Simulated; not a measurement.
# BSi₂H+ (doublet): trial inputs and their diagnosis

2 inputs are run for BSi₂H+ (doublet) as typed; the log has to tell whether the result can be used and what must change.

Computed with an electronic-structure code, Gaussian basis. Level: the settings change from run to run.

15 further runs of the same task are left out: 6 that didn't finish, 9 set aside as unsound or not needed.

## Step 1: What is computed

The geometry is a PBE0/def2-TZVP stationary point (not a proven minimum) of the parent state, kept for this charge and spin.

4 atoms, charge 1, spin multiplicity 2.

Atoms are counted from 1 here; the program's logs count them from 0.

Bond lengths: Si1–B2 1.836 Å, B2–Si3 1.752 Å, Si3–H4 1.478 Å. Angles: Si1–B2–Si3 180.0°, B2–Si3–H4 180.0°.

## Step 2: Try 1

The input, in.yaml:

```yaml
crystal:
  periodic: [false, false, false]
  atoms:
    - {symbol: Si, position_ang: [0.000000, 0.000000, -2.622600]}
    - {symbol: B, position_ang: [0.000000, 0.000000, -0.786100]}
    - {symbol: Si, position_ang: [0.000000, 0.000000, 0.965500]}
    - {symbol: H, position_ang: [0.000000, 0.000000, 2.443200]}
basis:
  gaussian: {orbitals: STO-3G}
total_charge: 1
magnetization: {spin_polarized: true, initial_magnetization: 9}
correlation: {method: ccsdt, electrons: valence}
scf: {lower_state_search: light}
```

Launch:

```bash
> dft run in.yaml --threads 1 --pin off --events-out ev --progress --plain --max-ram 2393MiB
```

Log (excerpt; [...] marks lines left out):

```text
Functional definition: HF
  name "HF"
  cite "Fock, Z. Phys. 61, 126 (1930) doi:10.1007/BF01340294"
  parent pbe
[...]
411 factors; integrals over basis functions are off by at most 2.6e-8 eV
[...]
mean field -16194.17360459 eV, -595.1249031635 hartree, gradient 9.7e-6 eV, S^2 24.751068; 6 other end points of the search recorded, 0 dependent functions left out
determinant -16194.17360459 eV, -595.1249031635 hartree, with singles and doubles -16195.62699736 eV, -595.1783143626 hartree
determinant -16193.56137376 eV, -595.1024040957 hartree, with singles and doubles -16194.64596390 eV, -595.1422620480 hartree
determinant -16192.03219093 eV, -595.0462076631 hartree, with singles and doubles -16194.05645194 eV, -595.1205978831 hartree
11 core orbitals not correlated: weight in the atoms' cores, before any rotation towards them, 0.999 or more for the frozen orbitals, at most 0.000 for the correlated occupied ones
reference -16194.17360459 eV, -595.1249031635 hartree; 10, 1 occupied and 3, 12 virtual orbitals, 411 factors
second order -0.74719356 eV of doubles, -0.00000000 eV of singles
cycle   1  -1.02985713 eV  change   -2.8e-1 eV  update   7.3e-2
[...]
cycle  16  -1.50232276 eV  change    6.1e-7 eV  update   6.2e-7
Total energy: -16195.67592735 eV, -595.1801125067 hartree
```

It took 1.2 s on 1 thread of Arm Neoverse V2, shared host.

What is wrong: The run converged, which proves nothing about the input. Far too many unpaired electrons are asked for. Its energy belongs to the state of multiplicity 10, not to the doublet that was meant. Cure: set initial_magnetization to that of the wanted state.

## Step 3: Try 2

The input, in.yaml:

```yaml
crystal:
  periodic: [false, false, false]
  atoms:
    - {symbol: Si, position_ang: [0.000000, 0.000000, -2.622600]}
    - {symbol: B, position_ang: [0.000000, 0.000000, -0.786100]}
    - {symbol: Si, position_ang: [0.000000, 0.000000, 0.965500]}
    - {symbol: H, position_ang: [0.000000, 0.000000, 2.443200]}
basis:
  gaussian: {orbitals: STO-3G}
total_charge: 1
magnetization: {spin_polarized: false, initial_magnetization: 1}
correlation: {method: fic_mrcisd_q, electrons: all, active_space: {window: {electrons: 3, orbitals: 3}, places: [1, 2]}}
```

Launched as before.

Log:

```text
Error: invalid value for `correlation.active_space`: name one of window, places and ras
```

It took 0.03 s on 1 thread of Arm Neoverse V2, shared host.

What is wrong: The run was refused. The active space is defined twice. Fix: keep one definition.

## Step 4: How the runs ended

```
try                 level      ended                                          cause    time
  1   CCSDT on UHF/STO-3G  converged  far too many unpaired electrons are asked for   1.2 s
  2  MRCISD+Q(3,3)/STO-3G    refused              the active space is defined twice  0.03 s
```

1 converged, 1 refused. The input that converges on a wrong geometry or spin is the dangerous one: no error points at it, so geometry and ⟨S²⟩ have to be checked.
